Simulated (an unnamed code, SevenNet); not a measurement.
# 1T (CdI2-type) ZrSe₂: properties by level of theory

Reference values: lattice constant a 3.77 Å (measured, temperature not stated, no zero-point or thermal correction; as tabulated in Björkman (2014), arXiv:1406.2436); lattice parameter c 6.122 Å (measured, temperature not stated, zero-point anharmonic expansion removed (computed with revB86b-DF2); no thermal correction; as tabulated in Björkman (2014), arXiv:1406.2436).

```json
[
 {"level (code)": "SevenNet-l3i5", "equilibrium lattice constant a (Å)": "3.802", "c axis length (Å)": "6.757"},
 {"level (code)": "revPBE (unnamed code)", "equilibrium lattice constant a (Å)": "3.828", "c axis length (Å)": "8.963"},
 {"level (code)": "PBEsol-D3(BJ) (unnamed code)", "equilibrium lattice constant a (Å)": "3.662", "c axis length (Å)": "5.838"},
 {"level (code)": "HSE06-D3(BJ) (unnamed code)", "equilibrium lattice constant a (Å)": "3.720", "c axis length (Å)": "5.941"},
 {"level (code)": "PBE0-D4 (unnamed code)", "equilibrium lattice constant a (Å)": "3.754", "c axis length (Å)": "6.123"}
]
```

Differences from the reference values (errors of the level alone only where the reference is corrected to a static lattice):

```json
[
 {"level": "SevenNet-l3i5", "lattice constant a (%)": "+0.85", "lattice parameter c (%)": "+10.4"},
 {"level": "revPBE", "lattice constant a (%)": "+1.54", "lattice parameter c (%)": "+46"},
 {"level": "PBEsol-D3(BJ)", "lattice constant a (%)": "-2.86", "lattice parameter c (%)": "-4.64"},
 {"level": "HSE06-D3(BJ)", "lattice constant a (%)": "-1.33", "lattice parameter c (%)": "-2.96"},
 {"level": "PBE0-D4", "lattice constant a (%)": "-0.42", "lattice parameter c (%)": "+0.02"}
]
```

Nearest: lattice constant a, not ranked (reference at room or unstated temperature); lattice parameter c, not ranked (reference at room or unstated temperature).

Machine-learned potentials (SevenNet-l3i5) are trained on DFT data: a solid inside that data is no test of them.

Caveats: for a layered or molecular solid the relaxed cell lies over 5 % above the published volume, where the minimum can be shallow (revPBE, SevenNet-l3i5); the cell comes from a level without a dispersion term, which matters for the spacing of layers, chains or molecules (revPBE, and SevenNet-l3i5 through its PBE training data). The unnamed code's density-functional and Hartree–Fock values are scalar-relativistic unless marked +SOC, with PAW data made under PBE.

Differences are worked out from the printed values.

The computed numbers hold no vibrational or temperature effects.

The unnamed code is a quantum-chemistry and plane-wave program.
